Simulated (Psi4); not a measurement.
# UCCSD/aug-cc-pVTZ run of triplet AlCl

Aim: a single-point energy of triplet AlCl. 

The calculation is run with Psi4 1.11.

**Experimental background.**

For the free AlCl molecule, ultraviolet absorption in laser-ablated gas cooled by helium puts the A¹Π(v′=0) ← X¹Σ⁺(v=0) Q branch of Al³⁵Cl, a peak of overlapping lines, at 38237.4877 ± 0.0005 cm⁻¹ [1]. Laser-induced fluorescence in a cryogenic buffer-gas beam used the same Q transitions, at a nominal wavelength of 261.5 nm [2]. A Dunham fit to the absorption data, which cover only the 0–0 and 1–1 bands, gives a minimum-to-minimum energy Tₑ of 38253.22 ± 0.02 cm⁻¹ [1]. The Q-branch peak lies about 16 cm⁻¹ below this, chiefly because the zero-point energy is smaller in the A state.

For the A state, the fit gives harmonic frequencies ωₑ of 452.54 ± 0.05 cm⁻¹ (Al³⁵Cl) and 447.19 ± 0.05 cm⁻¹ (Al³⁷Cl) [1]; anharmonicity puts the fundamentals about 11 cm⁻¹ lower. The rotational constants Bₑ are 0.24535 ± 0.00002 and 0.23958 ± 0.00002 cm⁻¹, respectively [1]. The equilibrium bond length is reported as 2.1220 Å [1], but Bₑ implies a bond about 0.002 Å longer, so the third decimal is doubtful.

For the a³Π₁ state, two experimental Tₑ values quoted from earlier work are 24593.84 and 24855.46 cm⁻¹ [1]. Their difference is close to the zero-point energy of the triplet state, so the higher value may refer to its v=0 level, counted from the ground-state minimum, rather than to its own minimum. The same two experiments give a³Π₁–a³Π₀ splittings of 65.84 and 62.36 cm⁻¹, and a³Π₂–a³Π₁ splittings of 64.16 and 64.29 cm⁻¹ [1]; the spread is thus much larger for the lower interval.

Sources

[1] "Spectroscopy on the $A^1\Pi \leftarrow X^1\Sigma^+$ Transition of Buffer-Gas Cooled AlCl" (2021, arXiv:2105.01211)
[2] "Low Duty Cycle Pulsed UV Technique for Spectroscopy of Aluminum Monochloride" (2024, arXiv:2406.03483)

The runs below aren't set against these values.

**1. The molecule**

AlCl has 2 atoms, charge 0, and is taken as a triplet. SMILES of the parent species: `[Al][Cl]`. The bond length is the one measured for the parent species. That shape belongs to the parent species and isn't relaxed for this state.

Bond lengths: Al1–Cl2 2.130 Å.

**2. A single-point energy at UCCSD/aug-cc-pVTZ**

File calc.in:

```
memory 1600 MB

molecule {
  0 3
  Al     0.000000     0.000000     0.000000
  Cl     0.000000     0.000000     2.130113
  units angstrom
  symmetry c1
}

set basis aug-cc-pVTZ
set reference uhf
set puream true
set e_convergence 1e-09
set d_convergence 1e-08
set scf_type pk
set num_frozen_docc 10
set maxiter 200

e = energy("ccsd")
```

The run is started by

```sh
$ psi4 -n 1 calc.in calc.out
```

calc.out:

```text
Psi4 1.11 release

   => Loading Basis Set <=

    Name: AUG-CC-PVTZ
    Role: ORBITAL
    Keyword: BASIS

         ---------------------------------------------------------
                                   SCF
                              UHF Reference
                        1 Threads,   1525 MiB Core
         ---------------------------------------------------------

  ==> Geometry <==

    Molecular point group: c1
    Full point group: C_inf_v

    Geometry (in Angstrom), charge = 0, multiplicity = 3:

       Center              X                  Y                   Z               Mass
    ------------   -----------------  -----------------  -----------------  -----------------
         AL           0.000000000000     0.000000000000    -1.202375097812    26.981538530000
         CL           0.000000000000     0.000000000000     0.927737902188    34.968852682000

  Running in c1 symmetry.

  Rotational constants: A = ************  B =      0.24394  C =      0.24394 [cm^-1]
  Rotational constants: A = ************  B =   7313.20712  C =   7313.20712 [MHz]
  Nuclear repulsion =   54.902328448335837

  Charge       = 0
  Multiplicity = 3
  Electrons    = 30
  Nalpha       = 16
  Nbeta        = 14

  ==> Algorithm <==

[... 65 lines left out ...]
   @UHF iter SAD:  -700.93028698567343   -7.00930e+02   0.00000e+00
[... 3 lines left out ...]
   @UHF iter   4:  -701.43377020955745   -1.01851e-03   6.76071e-05 DIIS
[... 3 lines left out ...]
   @UHF iter   8:  -701.43389638729593   -9.40076e-08   6.32090e-07 DIIS
[... 3 lines left out ...]
   @UHF iter  12:  -701.43389639849784   -2.30784e-11   8.08453e-09 DIIS
[... 6 lines left out ...]
   @S^2 Observed:                2.002804972E+00
[... 46 lines left out ...]
  @UHF Final Energy:  -701.43389639849784
[... 6 lines left out ...]
    Total Energy =                       -701.4338963984978363
[... 46 lines left out ...]
 OEINTS: Overlap, kinetic, potential, dipole, and quadrupole integrals
[... 113 lines left out ...]
	One-electron energy          =    -38.02546409778556
[... 3 lines left out ...]
	Two-electron energy          =     16.11658900257222
[... 50 lines left out ...]
    Iterations converged.
[... 37 lines left out ...]
    Largest Tijab Amplitudes:
      3   2  18  17        -0.0123970838
      2   1  20  19         0.0115604148
      3   1  26  20        -0.0112010902
      3   2  32  18        -0.0104307377
      3   2  33  17        -0.0104230425
      3   2  33  32         0.0102254682
      3   2  44  18        -0.0093981671
      3   1  41  20         0.0093421236
      3   1  45  41         0.0093092505
      3   2  44  43         0.0089088469

    Largest TIjAb Amplitudes:
      5   1  17   0        -0.0198235395
      1   1  24  20         0.0184321200
      3   2  32  34        -0.0170962253
      2   3  33  35        -0.0167907512
      4   1   0   5         0.0140341339
      3   1   0   0        -0.0139180148
      4   1  35   0        -0.0132878898
      1   1  23  19         0.0124306105
      3   2  23  19        -0.0122677314
      1   1  43  45         0.0122109139

    SCF energy       (wfn)                    = -701.433896398497836
    Reference energy (file100)                = -701.433896398498632

    Opposite-spin MP2 correlation energy      =   -0.163018011269522
    Same-spin MP2 correlation energy          =   -0.058064098384185
    Singles MP2 correlation energy            =   -0.000000000000000
    MP2 correlation energy                    =   -0.221082109653707
      * MP2 total energy                      = -701.654978508152340

    Opposite-spin CCSD correlation energy     =   -0.183300594966185
    Same-spin CCSD correlation energy         =   -0.057475889410566
    Singles CCSD correlation energy           =    0.000000000000000
    CCSD correlation energy                   =   -0.240776484376750
      * CCSD total energy                     = -701.674672882875370

    Psi4 run time: 0:01:05.44
```

Run time: 67 s. Hardware: 1 thread of Intel Xeon Platinum 8259CL at 2.50GHz (Skylake/Cascade Lake), shared host; peak memory 1 GiB.

**3. Summary of results**

Level: UCCSD/aug-cc-pVTZ, 10 core orbitals frozen.

| quantity | value |
| --- | --- |
| total energy | -701.67467 Eh |
| HOMO energy (Hartree–Fock orbitals) (highest over α and β) | -6.73 eV |
| LUMO energy (Hartree–Fock orbitals) (lowest over α and β) | -0.88 eV |
| correlation energy (10 core orbitals frozen) | -240.8 mEh |
| ⟨S²⟩ | 2.003 |
| T1 diagnostic | 0.022 |
